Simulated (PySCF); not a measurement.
H2S, triplet, at the geometry of the source list (a higher spin typed on purpose: for a closed-shell molecule this is an excited state); CAMB3LYP/3-21G run with PySCF.

The PySCF input:
```python
from pyscf import gto, scf, dft

mol = gto.Mole()
mol.atom = '''
    S    -0.036100    0.612300   -0.000000
    H    -0.937100   -0.362400   -0.000000
    H     0.973200   -0.249900    0.000000
'''
mol.basis = '3-21g'
mol.charge = 0
mol.spin = 2
mol.verbose = 4
mol.build()

mf = dft.UKS(mol)
mf.xc = 'camb3lyp'
mf.grids.level = 4
mf.kernel()
```

Output, abridged:

```
PySCF version 2.14.0

[INPUT] verbose = 4
[INPUT] num. atoms = 3
[INPUT] num. electrons = 18
[INPUT] charge = 0
[INPUT] spin (= nelec alpha-beta = 2S) = 2
[INPUT] symmetry False subgroup None
[INPUT] Mole.unit = angstrom
[INPUT] Symbol           X                Y                Z      unit          X                Y                Z       unit  Magmom
[INPUT]  1 S     -0.036100000000   0.612300000000   0.000000000000 AA   -0.068219113097   1.157079306071   0.000000000000 Bohr   0.0
[INPUT]  2 H     -0.937100000000  -0.362400000000   0.000000000000 AA   -1.770862351330  -0.684836747542   0.000000000000 Bohr   0.0
[INPUT]  3 H      0.973200000000  -0.249900000000   0.000000000000 AA    1.839081464427  -0.472242558529   0.000000000000 Bohr   0.0

nuclear repulsion = 13.0336731671505
number of shells = 11
number of NR pGTOs = 33
number of NR cGTOs = 17
basis = 3-21g
ecp = {}

******** <class 'pyscf.dft.uks.UKS'> ********
method = UKS
initial guess = minao
damping factor = 0
level_shift factor = 0
DIIS = <class 'pyscf.scf.diis.CDIIS'>
diis_start_cycle = 1
diis_space = 8
diis_damp = 0
SCF conv_tol = 1e-09
SCF conv_tol_grad = None
SCF max_cycles = 50
direct_scf = True
direct_scf_tol = 1e-13
number electrons alpha = 10  beta = 8
XC library pyscf.dft.libxc version 7.1.2
    S. Lehtola, C. Steigemann, M. J. T. Oliveira, and M. A. L. Marques,  SoftwareX 7, 1–5 (2018)
XC functionals = camb3lyp
    T. Yanai, D. P. Tew, and N. C. Handy,  Chem. Phys. Lett. 393, 51 (2004)
radial grids:
    Treutler-Ahlrichs [JCP 102, 346 (1995); DOI:10.1063/1.469408] (M4) radial grids

becke partition: Becke, JCP 88, 2547 (1988); DOI:10.1063/1.454033
pruning grids: <function nwchem_prune>
grids dens level: 4
symmetrized grids: False
atomic radii adjust function: <function treutler_atomic_radii_adjust>
small_rho_cutoff = 0
Set gradient conv threshold to 3.16228e-05
tot grids = 60112
init E= -397.063910796499

cycle= 1 E= -397.150415383266  delta_E= -0.0865  |g|= 0.0855  |ddm|= 3.15

cycle= 2 E= -397.156675421639  delta_E= -0.00626  |g|= 0.0269  |ddm|= 0.269

cycle= 3 E= -397.157119269538  delta_E= -0.000444  |g|= 0.00688  |ddm|= 0.0714

cycle= 4 E= -397.157158292142  delta_E= -3.9e-05  |g|= 0.00118  |ddm|= 0.0154

cycle= 5 E= -397.157161498174  delta_E= -3.21e-06  |g|= 0.0003  |ddm|= 0.00616

cycle= 6 E= -397.157161721486  delta_E= -2.23e-07  |g|= 5.77e-05  |ddm|= 0.00174

cycle= 7 E= -397.157161727293  delta_E= -5.81e-09  |g|= 7.36e-06  |ddm|= 0.00023

cycle= 8 E= -397.157161727367  delta_E= -7.42e-11  |g|= 1.02e-06  |ddm|= 2.84e-05

Extra cycle  E= -397.157161727369  delta_E= -1.71e-12  |g|= 4.57e-07  |ddm|= 8.99e-06
converged SCF energy = -397.157161727369  <S^2> = 2.003944  2S+1 = 3.0026282
```
